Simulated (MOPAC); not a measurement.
# PM6-DH2X run of C4H8O (isobutyraldehyde)

Wanted: a geometry optimisation of C4H8O (isobutyraldehyde). 

The calculation is run with MOPAC 23.2.5.

2 further runs of the same task are left out: 2 set aside as unsound or not needed.

**Measured values to compare with.**

CRC Handbook of Chemistry and Physics quotes, for the gas at 298.15 K: heat of formation -51.6 kcal/mol.

How close the calculation comes is told below.

## (1) Starting point

C4H8O has 13 atoms, charge 0, and is taken as a singlet. As SMILES, `CC(C)C=O`. All atoms were displaced at random from a relaxed shape. The run starts from this shape.

Bond lengths: C1–C2 1.528 Å, C2–C3 1.521 Å, C2–C4 1.507 Å, C4–O5 1.173 Å, C1–H6 1.069 Å, C1–H7 1.065 Å, C1–H8 1.099 Å, C2–H9 1.108 Å, C3–H10 1.078 Å, C3–H11 1.082 Å, C3–H12 1.103 Å, C4–H13 1.117 Å. Some angles: C1–C2–C3 112.8°, C1–C2–C4 109.9°, C3–C2–C4 111.9°, C2–C4–O5 126.6°, C1–C2–H9 107.7°, C3–C2–H9 109.4°, C4–C2–H9 104.6°, C2–C1–H6 109.8°, C2–C1–H7 111.8°, C2–C1–H8 108.1°.

## (2) A geometry optimisation at PM6-DH2X

job.mop reads:

```
PM6-DH2X DISP CYCLES=300 BONDS GRADIENTS GNORM=0.01 THREADS=1 AUX(PRECISION=6)

CC(C)C=O
C -1.387299 1 -0.078946 1 0.193938 1
C 0.124997 1 -0.294410 1 0.223200 1
C 0.743989 1 -0.320208 1 -1.165814 1
C 0.774287 1 0.737817 1 1.108810 1
O 1.711064 1 1.392853 1 0.847463 1
H -1.851681 1 -0.845729 1 -0.387846 1
H -1.806311 1 -0.082643 1 1.172724 1
H -1.584601 1 0.897925 1 -0.269763 1
H 0.318556 1 -1.259740 1 0.731331 1
H 0.571942 1 0.632468 1 -1.640735 1
H 1.811504 1 -0.472187 1 -1.079425 1
H 0.312224 1 -1.137081 1 -1.769142 1
H 0.272220 1 0.850404 1 2.100377 1
```

Started as:

```bash
$ mopac job.mop
```

job.out:

```text
MOPAC v23.2.5
PM6-DH2X CALCULATION RESULTS
[...]
 *  GNORM      - EXIT WHEN GRADIENT NORM DROPS BELOW 0.010
[...]
           Empirical Formula: C4 H8 O  =    13 atoms
      MOLECULAR POINT GROUP   :   C1
[...]
 CYCLE:     1 TIME:   0.000 TIME LEFT:  2.00D  GRAD.:   116.230 HEAT: -43.78174
[...]
 CYCLE:   196 TIME:   0.000 TIME LEFT:  2.00D  GRAD.:     0.012 HEAT: -48.22589
[...]
     SCF FIELD WAS ACHIEVED
[...]
                              SUM =        -48.22589 KCAL/MOL = FINAL HEAT OF FORMATION
          TOTAL ENERGY            =       -890.27257 EV
          ELECTRONIC ENERGY       =      -3245.11855 EV
          CORE-CORE REPULSION     =       2354.84598 EV
          COSMO AREA              =        119.67 SQUARE ANGSTROMS
          COSMO VOLUME            =        107.42 CUBIC ANGSTROMS
          GRADIENT NORM           =          0.01157          =       0.00321 PER ATOM
          IONIZATION POTENTIAL    =          9.914814 EV
          HOMO LUMO ENERGIES (EV) =         -9.915  0.419
          NO. OF FILLED LEVELS    =         15
          MOLECULAR WEIGHT        =         72.1066         POINT GROUP:  Cs
[...]
                             CARTESIAN COORDINATES
   1    C       -1.292261363    -0.226322362     0.356234584
   2    C        0.218803952    -0.228063068     0.125059938
   3    C        0.576393368    -0.205514961    -1.360993082
   4    C        0.826061089     1.001023283     0.801222279
   5    O        1.640469227     0.906321545     1.690857160
   6    H       -1.756886977    -1.113308094    -0.092676350
   7    H       -1.535416884    -0.242637218     1.425942643
   8    H       -1.779848207     0.649862439    -0.085959224
   9    H        0.658487957    -1.147092726     0.592411121
  10    H        0.164024515     0.670135403    -1.874959358
  11    H        1.662893643    -0.204324583    -1.513196106
  12    H        0.181294991    -1.093116802    -1.871093622
  13    H        0.478487542     1.977527467     0.430903253
[...]
              NET ATOMIC CHARGES AND DIPOLE CONTRIBUTIONS
  ATOM NO.   TYPE          CHARGE      No. of ELECS.   s-Pop       p-Pop
    1          C          -0.473523        4.4735     1.08417     3.38935
    2          C          -0.154486        4.1545     1.09914     3.05535
    3          C          -0.473578        4.4736     1.08418     3.38940
    4          C           0.372861        3.6271     1.14779     2.47935
    5          O          -0.461759        6.4618     1.85184     4.60992
    6          H           0.160323        0.8397     0.83968
    7          H           0.156486        0.8435     0.84351
    8          H           0.152649        0.8474     0.84735
    9          H           0.157375        0.8426     0.84263
   10          H           0.152674        0.8473     0.84733
   11          H           0.156426        0.8436     0.84357
   12          H           0.160316        0.8397     0.83968
[...]
 DIPOLE           X         Y         Z       TOTAL
 POINT-CHG.    -2.282    -0.105    -2.495     3.383
 HYBRID         0.033    -0.047     0.036     0.068
 SUM           -2.249    -0.152    -2.459     3.336
[...]
 * JOB ENDED NORMALLY *
[...]
```

Run time: 0.26 s. Hardware: 1 thread of Intel Xeon 6975P-C (Granite Rapids), shared host.

Steps, from the record of the run:

| step | energy from the first frame kept (eV) | largest force (eV/Å) |
| --- | --- | --- |
| 0 | 0.0000 | 3.4218 |
| 8 | -0.1452 | 0.0756 |
| 16 | -0.1470 | 0.0181 |
| 24 | -0.1477 | 0.0736 |
| 32 | -0.1540 | 0.2245 |
| 40 | -0.1571 | 0.0326 |
| 48 | -0.1592 | 0.0727 |
| 56 | -0.1600 | 0.0545 |
| 64 | -0.1624 | 0.1237 |
| 72 | -0.1648 | 0.1440 |
| 80 | -0.1700 | 0.3245 |
| 88 | -0.1732 | 0.0569 |
| 96 | -0.1743 | 0.1249 |
| 104 | -0.1770 | 0.1761 |
| 112 | -0.1799 | 0.0671 |
| 120 | -0.1851 | 0.1301 |
| 128 | -0.1881 | 0.1408 |
| 136 | -0.1918 | 0.2060 |
| 144 | -0.1926 | 0.0035 |
| 152 | -0.1926 | 0.0021 |
| 160 | -0.1926 | 0.0020 |
| 168 | -0.1927 | 0.0019 |
| 176 | -0.1927 | 0.0023 |
| 184 | -0.1927 | 0.0013 |
| 192 | -0.1927 | 0.0004 |
| 195 | -0.1927 | 0.0003 |

After the run. Bond lengths: C1–C2 1.529 Å, C2–C3 1.529 Å, C2–C4 1.529 Å, C4–O5 1.210 Å, C1–H6 1.097 Å, C1–H7 1.097 Å, C1–H8 1.096 Å, C2–H9 1.121 Å, C3–H10 1.096 Å, C3–H11 1.097 Å, C3–H12 1.097 Å, C4–H13 1.101 Å. Some angles: C1–C2–C3 112.2°, C1–C2–C4 109.0°, C3–C2–C4 109.0°, C2–C4–O5 122.0°, C1–C2–H9 109.0°, C3–C2–H9 109.0°, C4–C2–H9 108.6°, C2–C1–H6 110.8°, C2–C1–H7 111.5°, C2–C1–H8 112.3°.

## (3) What came out

Level: PM6-DH2X.

| quantity | value |
| --- | --- |
| total energy at the end | -32.71691 Eh |
| dipole moment | 3.34 D |
| HOMO energy | -9.91 eV |
| LUMO energy | 0.42 eV |
| HOMO–LUMO gap | 10.33 eV |
| dispersion energy | -2.65 kJ/mol |
| heat of formation | -48.2 kcal/mol |

In words: At the final geometry: Bond lengths: C1–C2 1.529 Å, C2–C3 1.529 Å, C2–C4 1.529 Å, C4–O5 1.210 Å, C1–H6 1.097 Å, C1–H7 1.097 Å, C1–H8 1.096 Å, C2–H9 1.121 Å, C3–H10 1.096 Å, C3–H11 1.097 Å, C3–H12 1.097 Å, C4–H13 1.101 Å. Some angles: C1–C2–C3 112.2°, C1–C2–C4 109.0°, C3–C2–C4 109.0°, C2–C4–O5 122.0°, C1–C2–H9 109.0°, C3–C2–H9 109.0°, C4–C2–H9 108.6°, C2–C1–H6 110.8°, C2–C1–H7 111.5°, C2–C1–H8 112.3°. The optimisation took 195 steps and changed the energy by -0.193 eV. The measured heat of formation at 298 K is -51.6 kcal/mol (CRC Handbook of Chemistry and Physics); the method is off by +3.3 kcal/mol.
